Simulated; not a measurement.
# AlF− (doublet): PBE, r2SCAN, PBE0, B3LYP, r2SCAN0, wB97M-V, B2PLYP, RPA-PBE over vertical spin and charge gaps, aug-cc-pVDZ, part 2 of 3

Gaussian basis; aug-cc-pVDZ, all electrons in the functionals, frozen cores in the correlation of double hybrids and RPA. Earlier steps stand in the parts before.

## 13. PBE0, charge 0, triplet

in.yaml reads:

```yaml
crystal:
  periodic: [false, false, false]
  atoms:
    - {symbol: Al, position_ang: [0.000000, 0.000000, 0.000000]}
    - {symbol: F, position_ang: [0.000000, 0.000000, 1.734200]}
basis:
  gaussian: {orbitals: aug-cc-pVDZ}
magnetization: {spin_polarized: true, initial_magnetization: 2}
hamiltonian: {xc: {name: PBE0}}
output: {orbitals: {seedname: orbitals}}
```

Launch:

```
dft run in.yaml --threads 1 --pin off --events-out ev --progress --plain --max-ram 2393MiB
```

What it wrote, cut to the lines that bear on the results:

```text
Functional definition: PBE0
  name "PBE0"
  cite "Adamo & Barone, J. Chem. Phys. 110, 6158 (1999) doi:10.1063/1.478522"
  cite "Perdew, Burke & Ernzerhof, Phys. Rev. Lett. 77, 3865 (1996) doi:10.1103/PhysRevLett.77.3865"
  parent pbe
[...]
482 factors; integrals over basis functions are off by at most 6.1e-4 eV
[...]
mean field -9306.80032385 eV, -342.0186035255 hartree, gradient 3.9e-5 eV, S^2 2.000928; 0 other end points of the search recorded, 0 dependent functions left out
reference -9306.80036228 eV, -342.0186049380 hartree; 12, 10 occupied and 38, 40 virtual orbitals, 482 factors
Total energy: -9306.80036228 eV, -342.0186049380 hartree
```

It took 0.72 s on 1 thread of Intel Xeon 6975P-C, shared host.

From the report: ⟨S²⟩ of the determinant 2.001 (pure triplet: 2.00).

From charge -1, doublet: +3.226 eV.

## 14. B3LYP, charge -1, doublet

in.yaml reads:

```yaml
crystal:
  periodic: [false, false, false]
  atoms:
    - {symbol: Al, position_ang: [0.000000, 0.000000, 0.000000]}
    - {symbol: F, position_ang: [0.000000, 0.000000, 1.734200]}
basis:
  gaussian: {orbitals: aug-cc-pVDZ}
total_charge: -1
magnetization: {spin_polarized: true, initial_magnetization: 1}
hamiltonian: {xc: {name: B3LYP}}
```

Same command.

What it wrote, cut to the lines that bear on the results:

```text
Functional definition: B3LYP
  name "B3LYP"
  cite "Stephens, Devlin, Chabalowski & Frisch, J. Phys. Chem. 98, 11623 (1994) doi:10.1021/j100096a001"
  cite "Becke, Phys. Rev. A 38, 3098 (1988) doi:10.1103/PhysRevA.38.3098"
  cite "Lee, Yang & Parr, Phys. Rev. B 37, 785 (1988) doi:10.1103/PhysRevB.37.785"
  cite "Vosko, Wilk & Nusair, Can. J. Phys. 58, 1200 (1980) doi:10.1139/p80-159"
[...]
482 factors; integrals over basis functions are off by at most 6.1e-4 eV
[...]
mean field -9316.38546705 eV, -342.3708510413 hartree, gradient 2.4e-5 eV, S^2 0.752664; 10 other end points of the search recorded, 0 dependent functions left out
reference -9316.38564190 eV, -342.3708574667 hartree; 12, 11 occupied and 38, 39 virtual orbitals, 482 factors
Total energy: -9316.38564190 eV, -342.3708574667 hartree
```

Run time: 2.1 s. Hardware: 1 thread of Intel Xeon 6975P-C, shared host.

From the report: ⟨S²⟩ of the determinant 0.753 (pure doublet: 0.75).

## 15. B3LYP, charge -1, quartet

Edit in.yaml of step 14 so:

```diff
@@ -8,3 +8,3 @@
 total_charge: -1
-magnetization: {spin_polarized: true, initial_magnetization: 1}
+magnetization: {spin_polarized: true, initial_magnetization: 3}
 hamiltonian: {xc: {name: B3LYP}}
```

Same command.

What it wrote, cut to the lines that bear on the results:

```text
Functional definition: B3LYP
  name "B3LYP"
  cite "Stephens, Devlin, Chabalowski & Frisch, J. Phys. Chem. 98, 11623 (1994) doi:10.1021/j100096a001"
  cite "Becke, Phys. Rev. A 38, 3098 (1988) doi:10.1103/PhysRevA.38.3098"
  cite "Lee, Yang & Parr, Phys. Rev. B 37, 785 (1988) doi:10.1103/PhysRevB.37.785"
  cite "Vosko, Wilk & Nusair, Can. J. Phys. 58, 1200 (1980) doi:10.1139/p80-159"
[...]
482 factors; integrals over basis functions are off by at most 6.1e-4 eV
[...]
mean field -9313.63848980 eV, -342.2699014892 hartree, gradient 4.1e-5 eV, S^2 3.750758; 6 other end points of the search recorded, 0 dependent functions left out
reference -9313.63864960 eV, -342.2699073619 hartree; 13, 10 occupied and 37, 40 virtual orbitals, 482 factors
Total energy: -9313.63864960 eV, -342.2699073619 hartree
```

Wall time 2 s (1 thread of Intel Xeon 6975P-C, shared host).

From the report: ⟨S²⟩ of the determinant 3.751 (pure quartet: 3.75).

From charge -1, doublet: +2.747 eV.

## 16. B3LYP, charge 0, singlet

Edit in.yaml of step 15 so:

```diff
@@ -7,4 +7,2 @@
   gaussian: {orbitals: aug-cc-pVDZ}
-total_charge: -1
-magnetization: {spin_polarized: true, initial_magnetization: 3}
 hamiltonian: {xc: {name: B3LYP}}
```

Same command.

What it wrote, cut to the lines that bear on the results:

```text
Functional definition: B3LYP
  name "B3LYP"
  cite "Stephens, Devlin, Chabalowski & Frisch, J. Phys. Chem. 98, 11623 (1994) doi:10.1021/j100096a001"
  cite "Becke, Phys. Rev. A 38, 3098 (1988) doi:10.1103/PhysRevA.38.3098"
  cite "Lee, Yang & Parr, Phys. Rev. B 37, 785 (1988) doi:10.1103/PhysRevB.37.785"
  cite "Vosko, Wilk & Nusair, Can. J. Phys. 58, 1200 (1980) doi:10.1139/p80-159"
[...]
517 factors; their error is unknown
[...]
mean field -9316.33614429 eV, -342.3690384630 hartree, gradient 1.8e-5 eV, S^2 0.000000; 0 other end points of the search recorded, 0 dependent functions left out
reference -9316.33633660 eV, -342.3690455304 hartree; 11, 11 occupied and 39, 39 virtual orbitals, 517 factors
Total energy: -9316.33633660 eV, -342.3690455304 hartree
```

Wall time 0.39 s (1 thread of Intel Xeon 6975P-C, shared host).

From charge -1, doublet: +0.049 eV.

## 17. B3LYP, charge 0, triplet

Edit in.yaml of step 16 so:

```diff
@@ -7,2 +7,3 @@
   gaussian: {orbitals: aug-cc-pVDZ}
+magnetization: {spin_polarized: true, initial_magnetization: 2}
 hamiltonian: {xc: {name: B3LYP}}
```

Same command.

What it wrote, cut to the lines that bear on the results:

```text
Functional definition: B3LYP
  name "B3LYP"
  cite "Stephens, Devlin, Chabalowski & Frisch, J. Phys. Chem. 98, 11623 (1994) doi:10.1021/j100096a001"
  cite "Becke, Phys. Rev. A 38, 3098 (1988) doi:10.1103/PhysRevA.38.3098"
  cite "Lee, Yang & Parr, Phys. Rev. B 37, 785 (1988) doi:10.1103/PhysRevB.37.785"
  cite "Vosko, Wilk & Nusair, Can. J. Phys. 58, 1200 (1980) doi:10.1139/p80-159"
[...]
482 factors; integrals over basis functions are off by at most 6.1e-4 eV
[...]
mean field -9312.93922240 eV, -342.2442038862 hartree, gradient 5.7e-6 eV, S^2 2.000892; 1 other end points of the search recorded, 0 dependent functions left out
reference -9312.93944367 eV, -342.2442120178 hartree; 12, 10 occupied and 38, 40 virtual orbitals, 482 factors
Total energy: -9312.93944367 eV, -342.2442120178 hartree
```

Wall time 0.96 s (1 thread of Intel Xeon 6975P-C, shared host).

From the report: ⟨S²⟩ of the determinant 2.001 (pure triplet: 2.00).

From charge -1, doublet: +3.446 eV.

## 18. r2SCAN0, charge -1, doublet

Edit in.yaml of step 17 so:

```diff
@@ -7,3 +7,4 @@
   gaussian: {orbitals: aug-cc-pVDZ}
-magnetization: {spin_polarized: true, initial_magnetization: 2}
-hamiltonian: {xc: {name: B3LYP}}
+total_charge: -1
+magnetization: {spin_polarized: true, initial_magnetization: 1}
+hamiltonian: {xc: {name: r2SCAN0}}
```

Same command.

What it wrote, cut to the lines that bear on the results:

```text
Functional definition: r2SCAN0
  name "r2SCAN0"
  cite "Bursch, Neugebauer, Ehlert & Grimme, J. Chem. Phys. 156, 134105 (2022) doi:10.1063/5.0086040"
  cite "Furness, Kaplan, Ning, Perdew & Sun, J. Phys. Chem. Lett. 11, 8208 (2020) doi:10.1021/acs.jpclett.0c02405"
  cite "Furness, Kaplan, Ning, Perdew & Sun, J. Phys. Chem. Lett. 11, 9248 (2020) doi:10.1021/acs.jpclett.0c03077"
  parent r2scan
[...]
482 factors; integrals over basis functions are off by at most 6.1e-4 eV
[...]
mean field -9313.29628390 eV, -342.2573256545 hartree, gradient 2.8e-5 eV, S^2 0.758002; 8 other end points of the search recorded, 0 dependent functions left out
reference -9313.29634392 eV, -342.2573278599 hartree; 12, 11 occupied and 38, 39 virtual orbitals, 482 factors
Total energy: -9313.29634392 eV, -342.2573278599 hartree
```

It took 5.5 s on 1 thread of Intel Xeon 6975P-C, shared host.

From the report: ⟨S²⟩ of the determinant 0.758 (pure doublet: 0.75).

## 19. r2SCAN0, charge 0, triplet

Edit in.yaml of step 18 so:

```diff
@@ -7,4 +7,3 @@
   gaussian: {orbitals: aug-cc-pVDZ}
-total_charge: -1
-magnetization: {spin_polarized: true, initial_magnetization: 1}
+magnetization: {spin_polarized: true, initial_magnetization: 2}
 hamiltonian: {xc: {name: r2SCAN0}}
```

Same command.

What it wrote, cut to the lines that bear on the results:

```text
Functional definition: r2SCAN0
  name "r2SCAN0"
  cite "Bursch, Neugebauer, Ehlert & Grimme, J. Chem. Phys. 156, 134105 (2022) doi:10.1063/5.0086040"
  cite "Furness, Kaplan, Ning, Perdew & Sun, J. Phys. Chem. Lett. 11, 8208 (2020) doi:10.1021/acs.jpclett.0c02405"
  cite "Furness, Kaplan, Ning, Perdew & Sun, J. Phys. Chem. Lett. 11, 9248 (2020) doi:10.1021/acs.jpclett.0c03077"
  parent r2scan
[...]
482 factors; integrals over basis functions are off by at most 6.1e-4 eV
[...]
mean field -9310.20483055 eV, -342.1437168391 hartree, gradient 5.5e-5 eV, S^2 2.001256; 0 other end points of the search recorded, 0 dependent functions left out
reference -9310.20484461 eV, -342.1437173559 hartree; 12, 10 occupied and 38, 40 virtual orbitals, 482 factors
Total energy: -9310.20484461 eV, -342.1437173559 hartree
```

Run time: 1.4 s. Hardware: 1 thread of Intel Xeon 6975P-C, shared host.

From the report: ⟨S²⟩ of the determinant 2.001 (pure triplet: 2.00).

From charge -1, doublet: +3.091 eV.

## 20. wB97M-V, charge -1, doublet

in.yaml reads:

```yaml
crystal:
  periodic: [false, false, false]
  atoms:
    - {symbol: Al, position_ang: [0.000000, 0.000000, 0.000000]}
    - {symbol: F, position_ang: [0.000000, 0.000000, 1.734200]}
basis:
  gaussian: {orbitals: aug-cc-pVDZ}
total_charge: -1
magnetization: {spin_polarized: true, initial_magnetization: 1}
hamiltonian: {xc: {name: wB97M-V}}
output: {forces: true, orbitals: {seedname: orbitals}}
```

Same command.

What it wrote:

```text
Functional definition: wB97M-V
  name "wB97M-V"
  cite "Mardirossian & Head-Gordon, J. Chem. Phys. 144, 214110 (2016) doi:10.1063/1.4952647"
  cite "Becke, J. Chem. Phys. 107, 8554 (1997) doi:10.1063/1.475007"
  cite "Vydrov & Van Voorhis, J. Chem. Phys. 133, 244103 (2010) doi:10.1063/1.3521275"
  # Of w^i u^j: cxij and so on, Table III.
  parameter omega = 0.3/bohr
  parameter cx = 0.15
  parameter cx01 = 1.007
  parameter cx10 = 0.259
  parameter css00 = 0.443
  parameter css04 = -1.437
  parameter css10 = -4.535
  parameter css20 = -3.390
  parameter css43 = 4.278
  parameter cos00 = 1.000
  parameter cos10 = 1.358
  parameter cos20 = 2.924
  parameter cos21 = -8.812
  parameter cos60 = -1.390
  parameter cos61 = 9.142
  parameter b = 6.0
  parameter c = 0.01
  gx(w, u) = 1 - cx + cx01*u + cx10*w
  gss(w, u) = css00 + css04*u^4 + css10*w + css20*w^2 + css43*w^4*u^3
  gos(w, u) = cos00 + cos10*w + (cos20 + cos21*u)*w^2 + (cos60 + cos61*u)*w^6
  exchange = spin_sum(e_x_unif_sr(omega)*gx(b97_w, b97_u_x)) + cx*exact_x_sr(omega) + exact_x_lr(omega)
  correlation = spin_sum(e_c_pw_mod_same_spin*gss(b97_w, b97_u_same))
      + integral(e_c_pw_mod_opposite_spin*gos(b97_w_opposite, b97_u_opposite)) + vv10(b, c)
482 factors; integrals over basis functions are off by at most 6.1e-4 eV
173 factors; integrals over basis functions are off by at most 4.2e-5 eV
mean field evaluation 1: about -9309.1998 eV, gradient 3.8e1 eV
mean field evaluation 2: about -9308.8730 eV, gradient 4.5e1 eV
mean field evaluation 4: about -9314.6880 eV, gradient 6.1e-1 eV
mean field evaluation 8: about -9314.7127 eV, gradient 6.9e-2 eV
mean field evaluation 16: about -9314.7130 eV, gradient 2.3e-4 eV
mean field -9314.71298357 eV, -342.3093884071 hartree, gradient 9.0e-6 eV, S^2 0.751465; 1 other end points of the search recorded, 0 dependent functions left out
the calculation of the forces begins
reference -9314.71300597 eV, -342.3093892301 hartree; 12, 11 occupied and 38, 39 virtual orbitals, 482 factors
Total energy: -9314.71300597 eV, -342.3093892301 hartree
Atom 0 at     0.000000     0.000000     0.000000 Å, force     0.000000     0.000000    -0.270624 eV/Å
Atom 1 at     0.000000     0.000000     1.734200 Å, force     0.000000     0.000000     0.270624 eV/Å
Dipole moment:     0.000000    -0.000000     0.489216 e Å
```

It took 3.5 s on 1 thread of Intel Xeon 6975P-C, shared host.

From the report: ⟨S²⟩ of the determinant 0.751 (pure doublet: 0.75).

## 21. wB97M-V, charge -1, quartet

Edit in.yaml of step 20 so:

```diff
@@ -8,3 +8,3 @@
 total_charge: -1
-magnetization: {spin_polarized: true, initial_magnetization: 1}
+magnetization: {spin_polarized: true, initial_magnetization: 3}
 hamiltonian: {xc: {name: wB97M-V}}
```

The command is unchanged.

What it wrote:

```text
Functional definition: wB97M-V
  name "wB97M-V"
  cite "Mardirossian & Head-Gordon, J. Chem. Phys. 144, 214110 (2016) doi:10.1063/1.4952647"
  cite "Becke, J. Chem. Phys. 107, 8554 (1997) doi:10.1063/1.475007"
  cite "Vydrov & Van Voorhis, J. Chem. Phys. 133, 244103 (2010) doi:10.1063/1.3521275"
  # Of w^i u^j: cxij and so on, Table III.
  parameter omega = 0.3/bohr
  parameter cx = 0.15
  parameter cx01 = 1.007
  parameter cx10 = 0.259
  parameter css00 = 0.443
  parameter css04 = -1.437
  parameter css10 = -4.535
  parameter css20 = -3.390
  parameter css43 = 4.278
  parameter cos00 = 1.000
  parameter cos10 = 1.358
  parameter cos20 = 2.924
  parameter cos21 = -8.812
  parameter cos60 = -1.390
  parameter cos61 = 9.142
  parameter b = 6.0
  parameter c = 0.01
  gx(w, u) = 1 - cx + cx01*u + cx10*w
  gss(w, u) = css00 + css04*u^4 + css10*w + css20*w^2 + css43*w^4*u^3
  gos(w, u) = cos00 + cos10*w + (cos20 + cos21*u)*w^2 + (cos60 + cos61*u)*w^6
  exchange = spin_sum(e_x_unif_sr(omega)*gx(b97_w, b97_u_x)) + cx*exact_x_sr(omega) + exact_x_lr(omega)
  correlation = spin_sum(e_c_pw_mod_same_spin*gss(b97_w, b97_u_same))
      + integral(e_c_pw_mod_opposite_spin*gos(b97_w_opposite, b97_u_opposite)) + vv10(b, c)
482 factors; integrals over basis functions are off by at most 6.1e-4 eV
173 factors; integrals over basis functions are off by at most 4.2e-5 eV
mean field evaluation 1: about -9286.2482 eV, gradient 7.0e1 eV
mean field evaluation 2: about -9285.9894 eV, gradient 8.8e1 eV
mean field evaluation 4: about -9311.6373 eV, gradient 3.2e0 eV
mean field evaluation 8: about -9311.7984 eV, gradient 1.1e-1 eV
mean field evaluation 16: about -9311.7985 eV, gradient 5.7e-5 eV
mean field -9311.79850054 eV, -342.2022831311 hartree, gradient 5.7e-5 eV, S^2 3.750526; 3 other end points of the search recorded, 0 dependent functions left out
the calculation of the forces begins
reference -9311.79852121 eV, -342.2022838906 hartree; 13, 10 occupied and 37, 40 virtual orbitals, 482 factors
Total energy: -9311.79852121 eV, -342.2022838906 hartree
Atom 0 at     0.000000     0.000000     0.000000 Å, force    -0.000000     0.000000    -0.145797 eV/Å
Atom 1 at     0.000000     0.000000     1.734200 Å, force     0.000000    -0.000000     0.145797 eV/Å
Dipole moment:     0.000000    -0.000000     0.500763 e Å
```

Run time: 4.3 s. Hardware: 1 thread of Intel Xeon 6975P-C, shared host.

From the report: ⟨S²⟩ of the determinant 3.751 (pure quartet: 3.75).

From charge -1, doublet: +2.914 eV.

## 22. wB97M-V, charge 0, singlet

Edit in.yaml of step 21 so:

```diff
@@ -7,4 +7,2 @@
   gaussian: {orbitals: aug-cc-pVDZ}
-total_charge: -1
-magnetization: {spin_polarized: true, initial_magnetization: 3}
 hamiltonian: {xc: {name: wB97M-V}}
```

The command is unchanged.

What it wrote, cut to the lines that bear on the results:

```text
Functional definition: wB97M-V
  name "wB97M-V"
  cite "Mardirossian & Head-Gordon, J. Chem. Phys. 144, 214110 (2016) doi:10.1063/1.4952647"
  cite "Becke, J. Chem. Phys. 107, 8554 (1997) doi:10.1063/1.475007"
  cite "Vydrov & Van Voorhis, J. Chem. Phys. 133, 244103 (2010) doi:10.1063/1.3521275"
  # Of w^i u^j: cxij and so on, Table III.
[...]
  gx(w, u) = 1 - cx + cx01*u + cx10*w
[...]
reference -9314.91182772 eV, -342.3166957945 hartree; 11, 11 occupied and 39, 39 virtual orbitals, 482 factors
Total energy: -9314.91182772 eV, -342.3166957945 hartree
Atom 0 at     0.000000     0.000000     0.000000 Å, force    -0.000000     0.000000     0.634524 eV/Å
Atom 1 at     0.000000     0.000000     1.734200 Å, force     0.000000     0.000000    -0.634524 eV/Å
Dipole moment:    -0.000000    -0.000000    -0.424295 e Å
```

It took 1.4 s on 1 thread of Intel Xeon 6975P-C, shared host.

From charge -1, doublet: -0.199 eV.

[end of part 2 of 3]
